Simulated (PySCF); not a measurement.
CF4, triplet, at the geometry of the source list (a higher spin typed on purpose: for a closed-shell molecule this is an excited state), with bond 3-2 at 1.25 times its length; B3LYP/3-21G (PySCF).

PySCF was given this input:
```python
from pyscf import gto, scf, dft

mol = gto.M(
    atom='''
F    -0.036500   -1.030700   -0.814500
C     0.000000    0.000000   -0.000000
F    -0.173250    1.386625   -0.863500
F    -0.977100   -0.097100    0.873400
F     1.152200    0.018400    0.631800
''',
    basis='3-21g',
    charge=0,
    spin=2,
    verbose=4,
)

mf = dft.UKS(mol)
mf.xc = 'b3lyp'
mf.kernel()
mo_i, mo_e, stable_i, stable_e = mf.stability(internal=True, external=False, return_status=True, nroots=6, tol=1e-6)
print('internally stable:', stable_i, ' externally stable:', stable_e)
if not stable_i:
    umf = mf.copy()
    umf.scf_summary = {}
    umf.kernel(umf.make_rdm1(mo_i, mf.mo_occ))
```

Question: Write the output that PySCF gives for this input, abridged.

Answer: 
```
PySCF version 2.14.0

[INPUT] verbose = 4
[INPUT] num. atoms = 5
[INPUT] num. electrons = 42
[INPUT] charge = 0
[INPUT] spin (= nelec alpha-beta = 2S) = 2
[INPUT] symmetry False subgroup None
[INPUT] Mole.unit = angstrom
[INPUT] Symbol           X                Y                Z      unit          X                Y                Z       unit  Magmom
[INPUT]  1 F     -0.036500000000  -1.030700000000  -0.814500000000 AA   -0.068975003547  -1.947740716589  -1.539181928458 Bohr   0.0
[INPUT]  2 C      0.000000000000   0.000000000000   0.000000000000 AA    0.000000000000   0.000000000000   0.000000000000 Bohr   0.0
[INPUT]  3 F     -0.173250000000   1.386625000000  -0.863500000000 AA   -0.327395051081   2.620341487475  -1.631778508562 Bohr   0.0
[INPUT]  4 F     -0.977100000000  -0.097100000000   0.873400000000 AA   -1.846451396313  -0.183492406695   1.650486797195 Bohr   0.0
[INPUT]  5 F      1.152200000000   0.018400000000   0.631800000000 AA    2.177342440724   0.034770960692   1.193928965500 Bohr   0.0

nuclear repulsion = 195.647428711604
number of shells = 25
number of NR pGTOs = 75
number of NR cGTOs = 45
basis = 3-21g
ecp = {}

******** <class 'pyscf.dft.uks.UKS'> ********
method = UKS
initial guess = minao
damping factor = 0
level_shift factor = 0
DIIS = <class 'pyscf.scf.diis.CDIIS'>
diis_start_cycle = 1
diis_space = 8
diis_damp = 0
SCF conv_tol = 1e-09
SCF conv_tol_grad = None
SCF max_cycles = 50
direct_scf = True
direct_scf_tol = 1e-13
number electrons alpha = 22  beta = 20
XC library pyscf.dft.libxc version 7.1.2
    S. Lehtola, C. Steigemann, M. J. T. Oliveira, and M. A. L. Marques,  SoftwareX 7, 1–5 (2018)
XC functionals = b3lyp
    P. J. Stephens, F. J. Devlin, C. F. Chabalowski, and M. J. Frisch,  J. Phys. Chem. 98, 11623 (1994)
radial grids:
    Treutler-Ahlrichs [JCP 102, 346 (1995); DOI:10.1063/1.469408] (M4) radial grids

becke partition: Becke, JCP 88, 2547 (1988); DOI:10.1063/1.454033
pruning grids: <function nwchem_prune>
grids dens level: 3
symmetrized grids: False
atomic radii adjust function: <function treutler_atomic_radii_adjust>
small_rho_cutoff = 0
Set gradient conv threshold to 3.16228e-05
tot grids = 71168
init E= -435.426858413394

cycle= 1 E= -434.674687589887  delta_E= 0.752  |g|= 0.532  |ddm|= 2.06

cycle= 2 E= -434.614787763362  delta_E= 0.0599  |g|= 0.739  |ddm|= 0.985

cycle= 3 E= -434.793326119444  delta_E= -0.179  |g|= 0.0525  |ddm|= 0.467

cycle= 4 E= -434.794053409695  delta_E= -0.000727  |g|= 0.0432  |ddm|= 0.0707

cycle= 5 E= -434.794785463985  delta_E= -0.000732  |g|= 0.0081  |ddm|= 0.0461

cycle= 6 E= -434.794829355304  delta_E= -4.39e-05  |g|= 0.0055  |ddm|= 0.0163

cycle= 7 E= -434.794841006352  delta_E= -1.17e-05  |g|= 0.00278  |ddm|= 0.00747

cycle= 8 E= -434.794844263062  delta_E= -3.26e-06  |g|= 0.000482  |ddm|= 0.00309

cycle= 9 E= -434.794844381345  delta_E= -1.18e-07  |g|= 8.51e-05  |ddm|= 0.000703

cycle= 10 E= -434.794844387133  delta_E= -5.79e-09  |g|= 6.89e-05  |ddm|= 0.000171

cycle= 11 E= -434.794844391552  delta_E= -4.42e-09  |g|= 3e-05  |ddm|= 0.00011

cycle= 12 E= -434.794844394609  delta_E= -3.06e-09  |g|= 2.23e-05  |ddm|= 9.11e-05

cycle= 13 E= -434.794844400011  delta_E= -5.4e-09  |g|= 1.65e-05  |ddm|= 0.000188

cycle= 14 E= -434.794844409064  delta_E= -9.05e-09  |g|= 9.74e-06  |ddm|= 0.000474

cycle= 15 E= -434.794844411592  delta_E= -2.53e-09  |g|= 7.16e-06  |ddm|= 0.000238

cycle= 16 E= -434.79484441225  delta_E= -6.58e-10  |g|= 6.9e-06  |ddm|= 5.4e-05

Extra cycle  E= -434.794844412709  delta_E= -4.59e-10  |g|= 6.82e-06  |ddm|= 3.7e-05
converged SCF energy = -434.794844412709  <S^2> = 2.0024776  2S+1 = 3.0016513
uhf_internal: lowest eigs of H = [-1.70109902e-05  3.51804309e-02  8.01916955e-02  1.25862447e-01
  1.64462241e-01  1.82349457e-01]
<class 'pyscf.dft.uks.UKS'> wavefunction has an internal instability
internally stable: False  externally stable: None

******** <class 'pyscf.dft.uks.UKS'> ********
method = UKS
initial guess = minao
damping factor = 0
level_shift factor = 0
DIIS = <class 'pyscf.scf.diis.CDIIS'>
diis_start_cycle = 1
diis_space = 8
diis_damp = 0
SCF conv_tol = 1e-09
SCF conv_tol_grad = None
SCF max_cycles = 50
direct_scf = True
direct_scf_tol = 1e-13
number electrons alpha = 22  beta = 20
XC library pyscf.dft.libxc version 7.1.2
    S. Lehtola, C. Steigemann, M. J. T. Oliveira, and M. A. L. Marques,  SoftwareX 7, 1–5 (2018)
XC functionals = b3lyp
    P. J. Stephens, F. J. Devlin, C. F. Chabalowski, and M. J. Frisch,  J. Phys. Chem. 98, 11623 (1994)
radial grids:
    Treutler-Ahlrichs [JCP 102, 346 (1995); DOI:10.1063/1.469408] (M4) radial grids

becke partition: Becke, JCP 88, 2547 (1988); DOI:10.1063/1.454033
pruning grids: <function nwchem_prune>
grids dens level: 3
symmetrized grids: False
atomic radii adjust function: <function treutler_atomic_radii_adjust>
small_rho_cutoff = 0
Set gradient conv threshold to 3.16228e-05
init E= -434.793497591122

cycle= 1 E= -434.793954373731  delta_E= -0.000457  |g|= 0.0539  |ddm|= 0.0837

cycle= 2 E= -434.792737014951  delta_E= 0.00122  |g|= 0.0851  |ddm|= 0.0922

cycle= 3 E= -434.794819827464  delta_E= -0.00208  |g|= 0.00221  |ddm|= 0.0557

cycle= 4 E= -434.794823217984  delta_E= -3.39e-06  |g|= 0.0017  |ddm|= 0.00359

cycle= 5 E= -434.794827032571  delta_E= -3.81e-06  |g|= 0.000652  |ddm|= 0.00324

cycle= 6 E= -434.794830861561  delta_E= -3.83e-06  |g|= 0.000518  |ddm|= 0.0044

cycle= 7 E= -434.794835766268  delta_E= -4.9e-06  |g|= 0.00038  |ddm|= 0.00752

cycle= 8 E= -434.794839317491  delta_E= -3.55e-06  |g|= 0.000198  |ddm|= 0.0109

cycle= 9 E= -434.794839579348  delta_E= -2.62e-07  |g|= 9.37e-05  |ddm|= 0.00323

cycle= 10 E= -434.794839586925  delta_E= -7.58e-09  |g|= 3.48e-05  |ddm|= 0.000257

cycle= 11 E= -434.794839590504  delta_E= -3.58e-09  |g|= 1.25e-05  |ddm|= 0.000374

cycle= 12 E= -434.794839590762  delta_E= -2.58e-10  |g|= 5.1e-06  |ddm|= 6.83e-05

Extra cycle  E= -434.794839590944  delta_E= -1.82e-10  |g|= 5.02e-06  |ddm|= 2.76e-05
converged SCF energy = -434.794839590944  <S^2> = 2.0024776  2S+1 = 3.0016513
```
